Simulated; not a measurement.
# SiCl (doublet): inputs that go wrong

3 inputs are run for SiCl (doublet) as typed; the log has to tell whether the result can be used and what must change.

Program: an electronic-structure code, Gaussian basis. Level of theory: the settings change from run to run. These are calculated values, not measurements.

11 further runs of the same task are left out: 2 that didn't finish, 9 set aside as unsound or not needed. Runs told in other sessions of the task aren't counted.

### 1 The geometry

The geometry is a PBE0/def2-TZVP stationary point (not a proven minimum) of the parent state, kept for this charge and spin.

2 atoms, charge 0, spin multiplicity 2.

Atoms are counted from 1 here; the program's logs count them from 0.

Bond lengths: Si1–Cl2 2.058 Å.

Coordinates:

```xyz
2

Si    0.0000    0.0000    0.0000
Cl    0.0000    0.0000    2.0579
```

### 2 Input 1

Contents of in.yaml:

```yaml
crystal:
  periodic: [false, false, false]
  atoms:
    - {symbol: Si, position_ang: [0.000000, 0.000000, 0.000000]}
    - {symbol: Cl, position_ang: [0.000000, 0.000000, 2.057900]}
basis:
  gaussian: {orbitals: 6-31G, point_charges: [{charge: -1.00, position_ang: [2.605, -0.252, -0.448]}]}
magnetization: {spin_polarized: false, initial_magnetization: 1}
correlation: {method: sc_nevpt2, electrons: valence, active_space: {window: {electrons: 3, orbitals: 2}}}
output: {forces: true}
```

Started as:

```bash
$ dft run in.yaml --threads 1 --pin off --events-out ev --progress --plain --max-ram 2393MiB
```

The program printed:

```text
Functional definition: HF
  name "HF"
  cite "Fock, Z. Phys. 61, 126 (1930) doi:10.1007/BF01340294"
  parent pbe
  exchange = exact_x
  correlation = 0
280 factors; integrals over basis functions are off by at most 1.1e-4 eV
mean field evaluation 1: about -20364.1753 eV, gradient 9.8e0 eV
mean field evaluation 2: about -20364.1778 eV, gradient 9.8e0 eV
mean field evaluation 4: about -20364.7321 eV, gradient 7.4e-1 eV
mean field evaluation 8: about -20364.7380 eV, gradient 2.4e-5 eV
mean field evaluation 16: about -20364.6459 eV, gradient 1.4e0 eV
mean field -20364.73801338 eV, -748.3903182764 hartree, gradient 2.5e-6 eV, S^2 0.750000; 4 other end points of the search recorded, 0 dependent functions left out
reference -20364.73801338 eV, -748.3903182764 hartree; 16, 15 occupied and 10, 11 virtual orbitals, 280 factors
state -20364.73801338 eV, -748.3903182764 hartree
state -20364.73801338 eV, -748.3903182764 hartree; corrected -20366.49933960 eV, -748.4550458211 hartree
WARN: 1 active orbitals are nearly empty or full. The corrections depend on them more than the energy does, and are more stable in an active space without them
the calculation of the forces begins
Error: an active orbital is full or empty, and SC-NEVPT2 has no forces then: leave it out of the active space
```

Wall time 0.48 s (1 thread of Arm Neoverse V2, shared host).

What is wrong: The run stopped with an error. It says: «an active orbital is full or empty, and SC-NEVPT2 has no forces then: leave it out of the active space». Cure: drop the forces, or choose an active space whose orbitals are all partly filled.

### 3 Input 2

Contents of in.yaml:

```yaml
crystal:
  periodic: [false, false, false]
  atoms:
    - {symbol: Si, position_ang: [0.000000, 0.000000, 0.000000]}
    - {symbol: Cl, position_ang: [0.000000, 0.000000, 2.057900]}
basis:
  gaussian: {orbitals: 6-31G, point_charges: [{charge: 0.50, position_ang: [3.516, 0.981, -0.607]}]}
magnetization: {spin_polarized: false, initial_magnetization: 1}
correlation: {method: ccsdt, electrons: outside_noble_gas}
accuracy: high
scf: {lower_state_search: full}
symmetry: c1
output: {forces: true}
```

The command is unchanged.

The program printed:

```text
Error: YAML parse error: error: line 12 column 1: unknown field `symmetry`, expected one of crystal, accuracy, basis, kpoints, hamiltonian, magnetization, projection, total_charge, correlation, batch, efield, external_charges, scf, relax, neb, saddle, md, ramp, phonons, dielectric, real_time, elastic, magnetic_configurations, gw, evaluate, workflow, output, checkpoint, execution
  --> <input>:12:1
   |
10 | accuracy: high
11 | scf: {lower_state_search: full}
12 | symmetry: c1
   | ^ unknown field `symmetry`, expected one of crystal, accuracy, basis, kpoints, hamiltonian, magnetization, projection, total_charge, correlation, batch, efield, external_charges, scf, relax, neb, saddle, md, ramp, phonons, dielectric, real_time, elastic, magnetic_configurations, gw, evaluate, workflow, output, checkpoint, execution
13 | output: {forces: true}
   |
```

Wall time 0.03 s (1 thread of Arm Neoverse V2, shared host).

**Diagnosis.** The run was refused. The input holds a key that the program doesn't read here. To mend it, remove it or spell it as the reference does.

### 4 Input 3

Contents of in.yaml:

```yaml
crystal:
  periodic: [false, false, false]
  atoms:
    - {symbol: Si, position_ang: [0.000000, 0.000000, 0.000000]}
    - {symbol: Cl, position_ang: [0.000000, 0.000000, 1.089041]}
basis:
  gaussian: {orbitals: 6-31G}
magnetization: {spin_polarized: false, initial_magnetization: 1}
correlation: {method: fic_mrcisd_q_relaxed, electrons: valence, active_space: {window: {electrons: 3, orbitals: 2}, states: [{multiplicity: 2, weights: [1, 1]}], root: 0}}
accuracy: high
```

Same command.

The program printed:

```text
Functional definition: HF
  name "HF"
  cite "Fock, Z. Phys. 61, 126 (1930) doi:10.1007/BF01340294"
  parent pbe
  exchange = exact_x
  correlation = 0
517 factors; integrals over basis functions are off by at most 3.2e-9 eV
mean field evaluation 1: about -20303.3498 eV, gradient 1.1e1 eV
mean field evaluation 2: about -20303.3873 eV, gradient 1.1e1 eV
mean field evaluation 4: about -20303.9027 eV, gradient 6.2e-1 eV
mean field evaluation 8: about -20303.9053 eV, gradient 6.5e-6 eV
mean field evaluation 16: about -20303.9062 eV, gradient 5.3e-4 eV
mean field -20303.90532350 eV, -746.1547581573 hartree, gradient 5.5e-8 eV, S^2 0.750000; 2 other end points of the search recorded, 0 dependent functions left out
reference -20303.90532350 eV, -746.1547581573 hartree; 16, 15 occupied and 10, 11 virtual orbitals, 517 factors
state -20303.87712463 eV, -746.1537218681 hartree
state -20298.86639044 eV, -745.9695807829 hartree
contracted CI cycle   1: correlation 0.00000000 eV, 0.0000000000 hartree, residual 9.76e0 eV
contracted CI cycle   2: correlation -1.76140454 eV, -0.0647304228 hartree, residual 1.84e0 eV
contracted CI cycle   3: correlation -1.86368806 eV, -0.0684892729 hartree, residual 5.82e-1 eV
contracted CI cycle   4: correlation -1.87600094 eV, -0.0689417629 hartree, residual 2.17e-1 eV
contracted CI cycle   5: correlation -1.87762692 eV, -0.0690015167 hartree, residual 7.71e-2 eV
contracted CI cycle   6: correlation -1.87779126 eV, -0.0690075558 hartree, residual 2.29e-2 eV
contracted CI cycle   7: correlation -1.87780630 eV, -0.0690081086 hartree, residual 7.05e-3 eV
contracted CI cycle   8: correlation -1.87780753 eV, -0.0690081538 hartree, residual 1.90e-3 eV
contracted CI cycle   9: correlation -1.87780762 eV, -0.0690081572 hartree, residual 4.63e-4 eV
contracted CI cycle  10: correlation -1.87780762 eV, -0.0690081574 hartree, residual 1.25e-4 eV
contracted CI cycle  11: correlation -1.87780762 eV, -0.0690081574 hartree, residual 3.17e-5 eV
contracted CI cycle  12: correlation -1.87780762 eV, -0.0690081574 hartree, residual 8.59e-6 eV
contracted CI cycle  13: correlation -1.87780762 eV, -0.0690081574 hartree, residual 2.15e-6 eV
state -20303.87712463 eV, -746.1537218681 hartree; corrected -20305.85137381 eV, -746.2262741872 hartree
contracted CI cycle   1: correlation 0.00000000 eV, 0.0000000000 hartree, residual 9.46e0 eV
contracted CI cycle   2: correlation -1.70962732 eV, -0.0628276450 hartree, residual 1.65e0 eV
contracted CI cycle   3: correlation -1.83384434 eV, -0.0673925365 hartree, residual 8.54e-1 eV
contracted CI cycle   4: correlation -1.96334415 eV, -0.0721515667 hartree, residual 1.66e0 eV
contracted CI cycle   5: correlation -1.60451970 eV, -0.0589650114 hartree, residual 1.57e0 eV
contracted CI cycle   6: correlation -1.68752846 eV, -0.0620155270 hartree, residual 6.98e-1 eV
contracted CI cycle   7: correlation -1.72537844 eV, -0.0634064881 hartree, residual 6.95e-1 eV
contracted CI cycle   8: correlation -1.76746329 eV, -0.0649530780 hartree, residual 6.94e-1 eV
contracted CI cycle   9: correlation -1.79749277 eV, -0.0660566410 hartree, residual 5.85e-1 eV
contracted CI cycle  10: correlation -1.46637509 eV, -0.0538882908 hartree, residual 3.82e0 eV
contracted CI cycle  11: correlation -1.75845284 eV, -0.0646219500 hartree, residual 5.92e-1 eV
contracted CI cycle  12: correlation -1.77369697 eV, -0.0651821615 hartree, residual 3.49e-1 eV
contracted CI cycle  13: correlation -1.78594313 eV, -0.0656321995 hartree, residual 4.10e-1 eV
contracted CI cycle  14: correlation -1.83248051 eV, -0.0673424165 hartree, residual 1.28e0 eV
contracted CI cycle  15: correlation -1.75577245 eV, -0.0645234474 hartree, residual 5.52e-1 eV
contracted CI cycle  16: correlation -1.76796596 eV, -0.0649715505 hartree, residual 3.34e-1 eV
contracted CI cycle  17: correlation -1.77399952 eV, -0.0651932798 hartree, residual 2.21e-1 eV
contracted CI cycle  18: correlation -1.77691863 eV, -0.0653005554 hartree, residual 1.86e-1 eV
contracted CI cycle  19: correlation -1.78513555 eV, -0.0656025214 hartree, residual 5.50e-1 eV
contracted CI cycle  20: correlation -1.77151631 eV, -0.0651020236 hartree, residual 2.54e-1 eV
contracted CI cycle  21: correlation -1.77357353 eV, -0.0651776251 hartree, residual 7.97e-2 eV
contracted CI cycle  22: correlation -1.77404199 eV, -0.0651948408 hartree, residual 6.89e-2 eV
contracted CI cycle  23: correlation -1.77452012 eV, -0.0652124115 hartree, residual 8.43e-2 eV
contracted CI cycle  24: correlation -1.77761314 eV, -0.0653260778 hartree, residual 5.27e-1 eV
contracted CI cycle  25: correlation -1.77359371 eV, -0.0651783667 hartree, residual 1.07e-1 eV
contracted CI cycle  26: correlation -1.77394890 eV, -0.0651914195 hartree, residual 4.12e-2 eV
contracted CI cycle  27: correlation -1.77402326 eV, -0.0651941525 hartree, residual 2.46e-2 eV
contracted CI cycle  28: correlation -1.77406665 eV, -0.0651957471 hartree, residual 2.35e-2 eV
contracted CI cycle  29: correlation -1.77459515 eV, -0.0652151690 hartree, residual 3.04e-1 eV
contracted CI cycle  30: correlation -1.77398504 eV, -0.0651927477 hartree, residual 2.10e-2 eV
contracted CI cycle  31: correlation -1.77400482 eV, -0.0651934746 hartree, residual 1.17e-2 eV
contracted CI cycle  32: correlation -1.77401424 eV, -0.0651938207 hartree, residual 8.68e-3 eV
contracted CI cycle  33: correlation -1.77402073 eV, -0.0651940595 hartree, residual 9.30e-3 eV
contracted CI cycle  34: correlation -1.77405745 eV, -0.0651954088 hartree, residual 5.86e-2 eV
contracted CI cycle  35: correlation -1.77400944 eV, -0.0651936443 hartree, residual 1.03e-2 eV
contracted CI cycle  36: correlation -1.77401290 eV, -0.0651937717 hartree, residual 4.18e-3 eV
contracted CI cycle  37: correlation -1.77401374 eV, -0.0651938025 hartree, residual 2.69e-3 eV
contracted CI cycle  38: correlation -1.77401433 eV, -0.0651938241 hartree, residual 3.03e-3 eV
contracted CI cycle  39: correlation -1.77399934 eV, -0.0651932732 hartree, residual 5.79e-2 eV
contracted CI cycle  40: correlation -1.77401315 eV, -0.0651937806 hartree, residual 2.65e-3 eV
contracted CI cycle  41: correlation -1.77401347 eV, -0.0651937926 hartree, residual 1.52e-3 eV
contracted CI cycle  42: correlation -1.77401362 eV, -0.0651937981 hartree, residual 1.07e-3 eV
contracted CI cycle  43: correlation -1.77401370 eV, -0.0651938009 hartree, residual 9.10e-4 eV
contracted CI cycle  44: correlation -1.77401459 eV, -0.0651938338 hartree, residual 1.33e-2 eV
contracted CI cycle  45: correlation -1.77401357 eV, -0.0651937961 hartree, residual 9.48e-4 eV
contracted CI cycle  46: correlation -1.77401360 eV, -0.0651937972 hartree, residual 4.05e-4 eV
contracted CI cycle  47: correlation -1.77401360 eV, -0.0651937975 hartree, residual 3.40e-4 eV
contracted CI cycle  48: correlation -1.77401362 eV, -0.0651937979 hartree, residual 4.71e-4 eV
contracted CI cycle  49: correlation -1.77401201 eV, -0.0651937388 hartree, residual 4.46e-2 eV
contracted CI cycle  50: correlation -1.77401360 eV, -0.0651937972 hartree, residual 3.96e-4 eV
contracted CI cycle  51: correlation -1.77401360 eV, -0.0651937974 hartree, residual 1.51e-4 eV
contracted CI cycle  52: correlation -1.77401360 eV, -0.0651937975 hartree, residual 7.90e-5 eV
contracted CI cycle  53: correlation -1.77401360 eV, -0.0651937975 hartree, residual 1.64e-4 eV
contracted CI cycle  54: correlation -1.77401360 eV, -0.0651937974 hartree, residual 3.08e-4 eV
contracted CI cycle  55: correlation -1.77401360 eV, -0.0651937974 hartree, residual 9.22e-5 eV
contracted CI cycle  56: correlation -1.77401360 eV, -0.0651937974 hartree, residual 6.25e-5 eV
contracted CI cycle  57: correlation -1.77401360 eV, -0.0651937974 hartree, residual 3.52e-5 eV
contracted CI cycle  58: correlation -1.77401360 eV, -0.0651937974 hartree, residual 4.81e-5 eV
contracted CI cycle  59: correlation -1.77401360 eV, -0.0651937974 hartree, residual 1.47e-4 eV
contracted CI cycle  60: correlation -1.77401360 eV, -0.0651937974 hartree, residual 3.00e-5 eV
contracted CI cycle  61: correlation -1.77401360 eV, -0.0651937974 hartree, residual 1.44e-5 eV
contracted CI cycle  62: correlation -1.77401360 eV, -0.0651937974 hartree, residual 1.09e-5 eV
contracted CI cycle  63: correlation -1.77401360 eV, -0.0651937974 hartree, residual 2.15e-5 eV
contracted CI cycle  64: correlation -1.77401360 eV, -0.0651937974 hartree, residual 4.15e-5 eV
contracted CI cycle  65: correlation -1.77401360 eV, -0.0651937974 hartree, residual 1.18e-5 eV
contracted CI cycle  66: correlation -1.77401360 eV, -0.0651937974 hartree, residual 6.74e-6 eV
contracted CI cycle  67: correlation -1.77401360 eV, -0.0651937974 hartree, residual 3.90e-6 eV
contracted CI cycle  68: correlation -1.77401360 eV, -0.0651937974 hartree, residual 5.79e-6 eV
contracted CI cycle  69: correlation -1.77401360 eV, -0.0651937974 hartree, residual 1.21e-5 eV
contracted CI cycle  70: correlation -1.77401360 eV, -0.0651937974 hartree, residual 2.82e-6 eV
contracted CI cycle  71: correlation -1.77401360 eV, -0.0651937974 hartree, residual 1.74e-6 eV
contracted CI cycle  72: correlation -1.77401360 eV, -0.0651937974 hartree, residual 1.58e-6 eV
contracted CI cycle  73: correlation -1.77401360 eV, -0.0651937974 hartree, residual 2.52e-6 eV
contracted CI cycle  74: correlation -1.77401360 eV, -0.0651937974 hartree, residual 6.66e-6 eV
contracted CI cycle  75: correlation -1.77401360 eV, -0.0651937974 hartree, residual 1.31e-6 eV
contracted CI cycle  76: correlation -1.77401360 eV, -0.0651937974 hartree, residual 6.40e-7 eV
contracted CI cycle  77: correlation -1.77401360 eV, -0.0651937974 hartree, residual 4.58e-7 eV
contracted CI cycle  78: correlation -1.77401360 eV, -0.0651937974 hartree, residual 8.90e-7 eV
contracted CI cycle  79: correlation -1.77401360 eV, -0.0651937974 hartree, residual 1.09e-6 eV
contracted CI cycle  80: correlation -1.77401360 eV, -0.0651937974 hartree, residual 3.52e-7 eV
contracted CI cycle  81: correlation -1.77401360 eV, -0.0651937974 hartree, residual 2.39e-7 eV
contracted CI cycle  82: correlation -1.77401360 eV, -0.0651937974 hartree, residual 1.81e-7 eV
contracted CI cycle  83: correlation -1.77401360 eV, -0.0651937974 hartree, residual 2.57e-7 eV
contracted CI cycle  84: correlation -1.77401360 eV, -0.0651937974 hartree, residual 5.64e-7 eV
contracted CI cycle  85: correlation -1.77401360 eV, -0.0651937974 hartree, residual 1.18e-7 eV
contracted CI cycle  86: correlation -1.77401360 eV, -0.0651937974 hartree, residual 6.04e-8 eV
contracted CI cycle  87: correlation -1.77401360 eV, -0.0651937974 hartree, residual 6.33e-8 eV
contracted CI cycle  88: correlation -1.77401360 eV, -0.0651937974 hartree, residual 1.49e-7 eV
contracted CI cycle  89: correlation -1.77401360 eV, -0.0651937974 hartree, residual 1.36e-7 eV
contracted CI cycle  90: correlation -1.77401360 eV, -0.0651937974 hartree, residual 4.80e-8 eV
contracted CI cycle  91: correlation -1.77401360 eV, -0.0651937974 hartree, residual 2.37e-8 eV
contracted CI cycle  92: correlation -1.77401360 eV, -0.0651937974 hartree, residual 1.72e-8 eV
state -20298.86639044 eV, -745.9695807829 hartree; corrected -20300.95824174 eV, -746.0464549001 hartree
Total energy: -20305.85137381 eV, -746.2262741872 hartree
```

Wall time 1.1 s (1 thread of Arm Neoverse V2, shared host).

**Diagnosis.** The run converged, which proves nothing about the input. The coordinates are scaled by the bohr-ångström factor. The shortest distance is 1.09 Å, against 2.06 Å in the geometry of step 1. Its energy belongs to another geometry. Cure: restore the coordinates in ångström.

### 5 Summary

```csv
input,level,ended,cause,time
1,"NEVPT2(3,2)/6-31G",stopped by an error,"an active orbital is full or empty, and SC-NEVPT2 has no forces then: leave it out of the active space",0.48 s
2,CCSDT on ROHF/6-31G,refused,the input holds a key that the program doesn't read here,0.03 s
3,"MRCISD+Q(relaxed)(3,2)/6-31G",converged,the coordinates are scaled by the bohr-ångström factor,1.1 s
```

1 stopped by an error, 1 refused, 1 converged. The input that converges on a wrong geometry or spin is the dangerous one: no error points at it, so geometry and ⟨S²⟩ have to be checked.
